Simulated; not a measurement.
**SiH₂ (singlet): one geometry, many settings at distance Si1–H2 = 2.789 Å**

What do other methods and options give for SiH₂ (singlet) at this geometry, and how long do they take?

Program: an electronic-structure code, Gaussian basis. Level of theory: the settings change from run to run. These are calculated values, not measurements.

15 further runs of the same task are left out: 2 for a mislabelled method, 8 that didn't finish, 5 set aside as unsound or not needed.

### Step 1. The system

The geometry derives from a PBE0/def2-TZVP stationary point (not a proven minimum). One bond is set to the value named and the two fragments are kept rigid.

3 atoms, charge 0, spin multiplicity 1.

Atoms are counted from 1 here; the program's logs count them from 0.

Bond lengths: Si1–H3 1.526 Å.

### Step 2. MP2 on RHF/cc-pVDZ

The input, in.yaml:

```yaml
crystal:
  periodic: [false, false, false]
  atoms:
    - {symbol: Si, position_ang: [0.000000, -0.101076, 0.030229]}
    - {symbol: H, position_ang: [0.000000, 1.850178, -1.962540]}
    - {symbol: H, position_ang: [0.000000, 0.966228, 1.120241]}
basis:
  gaussian: {orbitals: cc-pVDZ}
magnetization: {spin_polarized: false}
correlation: {method: mp2, electrons: all}
output: {forces: true}
```

Run with:

```
$ dft run in.yaml --threads 1 --pin off --events-out ev --progress --plain --max-ram 2393MiB
```

Output:

```text
Functional definition: HF
  name "HF"
  cite "Fock, Z. Phys. 61, 126 (1930) doi:10.1007/BF01340294"
  parent pbe
  exchange = exact_x
  correlation = 0
273 factors; integrals over basis functions are off by at most 1.0e-3 eV
mean field evaluation 1: about -7887.3956 eV, gradient 1.2e1 eV
mean field evaluation 2: about -7887.3964 eV, gradient 1.2e1 eV
mean field evaluation 4: about -7888.4384 eV, gradient 9.8e-1 eV
mean field evaluation 8: about -7888.4488 eV, gradient 1.0e-3 eV
mean field -7888.44877048 eV, -289.8951453326 hartree, gradient 1.2e-6 eV, S^2 0.000000; 0 other end points of the search recorded, 0 dependent functions left out; unrestricted orbitals would lower it
mean field evaluation 16: about -7888.7239 eV, gradient 8.1e0 eV
unrestricted determinant -7889.52510601 eV, -289.9346999337 hartree, S^2 0.8799
reference -7888.44877048 eV, -289.8951453326 hartree; 8, 8 occupied and 20, 20 virtual orbitals, 273 factors
second order -2.80668048 eV of doubles, -0.00000000 eV of singles
the calculation of the forces begins
Total energy: -7891.25545096 eV, -289.9982889377 hartree
Atom 0 at     0.000000    -0.101076     0.030229 Å, force    -0.000000     1.422148    -1.531482 eV/Å
Atom 1 at     0.000000     1.850178    -1.962540 Å, force     0.000000    -1.485032     1.576236 eV/Å
Atom 2 at     0.000000     0.966228     1.120241 Å, force     0.000000     0.062885    -0.044754 eV/Å
Dipole moment:     0.000000    -0.324372     0.416687 e Å
```

Wall time 0.24 s (1 thread of Arm Neoverse V1, shared host).

### Step 3. CCSD on UHF/cc-pVDZ

Edit in.yaml of step 2 so:

```diff
@@ -8,4 +8,3 @@
   gaussian: {orbitals: cc-pVDZ}
-magnetization: {spin_polarized: false}
-correlation: {method: mp2, electrons: all}
-output: {forces: true}
+magnetization: {spin_polarized: true, initial_magnetization: 0}
+correlation: {method: ccsd, electrons: valence, diis_vectors: 1}
```

Launched as before.

Output, cut to the lines that bear on the results:

```text
Functional definition: HF
  name "HF"
  cite "Fock, Z. Phys. 61, 126 (1930) doi:10.1007/BF01340294"
  parent pbe
[...]
273 factors; integrals over basis functions are off by at most 1.0e-3 eV
[...]
mean field -7889.52510601 eV, -289.9346999337 hartree, gradient 2.1e-6 eV, S^2 0.879877; 22 other end points of the search recorded, 0 dependent functions left out
determinant -7889.52510601 eV, -289.9346999337 hartree, with singles and doubles -7892.17880195 eV, -290.0322214607 hartree
determinant -7889.52459278 eV, -289.9346810730 hartree, with singles and doubles -7892.19299937 eV, -290.0327432063 hartree
determinant -7889.36529067 eV, -289.9288268283 hartree, with singles and doubles -7891.78259527 eV, -290.0176611338 hartree
determinant -7887.27889395 eV, -289.8521531632 hartree, with singles and doubles -7889.84481100 eV, -289.9464488754 hartree
[...]
determinant -7886.57886597 eV, -289.8264276093 hartree, with singles and doubles -7890.25501854 eV, -289.9615237245 hartree
determinant -7889.52510601 eV, -289.9346999337 hartree, with singles and doubles -7892.28193483 eV, -290.0360115243 hartree
determinant -7889.52459278 eV, -289.9346810730 hartree, with singles and doubles -7892.28199214 eV, -290.0360136303 hartree
determinant -7889.36529067 eV, -289.9288268283 hartree, with singles and doubles -7891.78784528 eV, -290.0178540681 hartree
5 core orbitals not correlated: weight in the atoms' cores, before any rotation towards them, 1.000 or more for the frozen orbitals, at most 0.000 for the correlated occupied ones
reference -7889.52459278 eV, -289.9346810730 hartree; 3, 3 occupied and 20, 20 virtual orbitals, 273 factors
second order -1.84450145 eV of doubles, -0.00000000 eV of singles
cycle   1  -2.75739975 eV  change   -3.9e-7 eV  update   2.4e-6
WARN: the results are in doubt because among natural orbitals full CI differs from the method by -0.133 eV
Total energy: -7892.28199253 eV, -290.0360136446 hartree
In doubt: among natural orbitals full CI differs from the method by -0.133 eV
```

Run time: 1.9 s. Hardware: 1 thread of Arm Neoverse V1, shared host.

From the report: ⟨S²⟩ of the determinant 0.851 (pure singlet: 0.00); correlation -2.7574 eV; T1 0.082; largest double amplitude 0.32. The determinant is far from a pure spin state, so its energy mixes those of several spin states (harmless only where they are near-degenerate, as at dissociation). The program marks this result as in doubt; its last lines say why.

### Step 4. CASSCF(4,6)/def2-SVPD

The input, in.yaml:

```yaml
crystal:
  periodic: [false, false, false]
  atoms:
    - {symbol: Si, position_ang: [0.000000, -0.101076, 0.030229]}
    - {symbol: H, position_ang: [0.000000, 1.850178, -1.962540]}
    - {symbol: H, position_ang: [0.000000, 0.966228, 1.120241]}
basis:
  gaussian: {orbitals: def2-SVPD}
correlation: {active_space: {window: {electrons: 4, orbitals: 6}, states: [{multiplicity: 1, weights: [0.5, 1]}, {multiplicity: 3, weights: [1]}], root: 1}}
accuracy: high
```

Launched as before.

Output:

```text
Functional definition: HF
  name "HF"
  cite "Fock, Z. Phys. 61, 126 (1930) doi:10.1007/BF01340294"
  parent pbe
  exchange = exact_x
  correlation = 0
702 factors; integrals over basis functions are off by at most 3.5e-9 eV
mean field evaluation 1: about -7884.7706 eV, gradient 1.2e1 eV
mean field evaluation 2: about -7884.7709 eV, gradient 1.2e1 eV
mean field evaluation 4: about -7885.9065 eV, gradient 1.1e0 eV
mean field evaluation 8: about -7885.9188 eV, gradient 2.0e-3 eV
mean field evaluation 16: about -7879.3874 eV, gradient 8.2e0 eV
mean field evaluation 32: about -7885.9108 eV, gradient 1.3e0 eV
mean field -7885.91880342 eV, -289.8021707579 hartree, gradient 2.0e-8 eV, S^2 0.000000; 4 other end points of the search recorded, 0 dependent functions left out
reference -7885.91880342 eV, -289.8021707579 hartree; 8, 8 occupied and 32, 32 virtual orbitals, 702 factors
state -7887.75276947 eV, -289.8695677671 hartree
state -7887.51685116 eV, -289.8608979291 hartree
state -7887.59608310 eV, -289.8638096492 hartree
Total energy: -7887.51685116 eV, -289.8608979291 hartree
```

Run time: 4.1 s. Hardware: 1 thread of Arm Neoverse V1, shared host.

From the report: 225 determinants; active occupations (of the averaged states) 1.92, 1.08, 0.80, 0.17, 0.02, 0.01.

### Step 5. NEVPT2(4,8)/def2-SVPD

The input, in.yaml:

```yaml
crystal:
  periodic: [false, false, false]
  atoms:
    - {symbol: Si, position_ang: [0.000000, -0.101076, 0.030229]}
    - {symbol: H, position_ang: [0.000000, 1.850178, -1.962540]}
    - {symbol: H, position_ang: [0.000000, 0.966228, 1.120241]}
basis:
  gaussian: {orbitals: def2-SVPD}
correlation: {method: sc_nevpt2, electrons: valence, active_space: {window: {electrons: 4, orbitals: 8}, states: [{multiplicity: 1, weights: [0.5, 0.5]}], root: 1}}
scf: {lower_state_search: light}
```

Same command.

Output, cut to the lines that bear on the results:

```text
Functional definition: HF
  name "HF"
  cite "Fock, Z. Phys. 61, 126 (1930) doi:10.1007/BF01340294"
  parent pbe
[...]
615 factors; integrals over basis functions are off by at most 2.3e-7 eV
[...]
mean field -7885.91880341 eV, -289.8021707575 hartree, gradient 1.6e-6 eV, S^2 0.000000; 4 other end points of the search recorded, 0 dependent functions left out; unrestricted orbitals would lower it
reference -7885.91880341 eV, -289.8021707575 hartree; 8, 8 occupied and 32, 32 virtual orbitals, 615 factors
state -7888.39810877 eV, -289.8932835492 hartree
state -7887.73489467 eV, -289.8689108805 hartree
state -7888.39810877 eV, -289.8932835492 hartree; corrected -7889.64530440 eV, -289.9391171430 hartree
state -7887.73489467 eV, -289.8689108805 hartree; corrected -7888.93739507 eV, -289.9131019551 hartree
Total energy: -7888.93739507 eV, -289.9131019551 hartree
```

Wall time 4.9 s (1 thread of Arm Neoverse V1, shared host).

From the report: 394 determinants; active occupations (of the averaged states) 1.91, 1.25, 0.52, 0.27, 0.01, 0.01, 0.01, 0.01.

### Step 6. All runs side by side

Where basis and cores are those of an earlier FCI/cc-pVDZ run (-7892.5274 eV), and the state is the same kind, the miss against it is given. † marks a result that the program doubts.

| level | correlated | functions | energy (eV) | from FCI (meV) | time |
| --- | --- | --- | --- | --- | --- |
| MP2 on RHF/cc-pVDZ | all | 28 | -7891.2555 |  | 0.24 s |
| CCSD on UHF/cc-pVDZ † | valence | 28 | -7892.2820 | 245.4 | 1.9 s |
| CASSCF(4,6)/def2-SVPD (excited root 1 of an average) |  | 40 | -7887.5169 |  | 4.1 s |
| NEVPT2(4,8)/def2-SVPD (excited root 1 of an average) | valence | 40 | -7888.9374 |  | 4.9 s |

### Step 7. Outcome

| quantity | value |
| --- | --- |
| runs | 4 |
| quickest | MP2 on RHF/cc-pVDZ, 0.24 s |
| slowest | NEVPT2(4,8)/def2-SVPD (excited root 1 of an average), 4.9 s |

Total energies in different bases, with other cores or another treatment of relativity can't be set against each other. NEVPT2(4,8)/def2-SVPD (excited root 1 of an average) took 20 times as long as MP2 on RHF/cc-pVDZ; the jobs differ in more than the method.
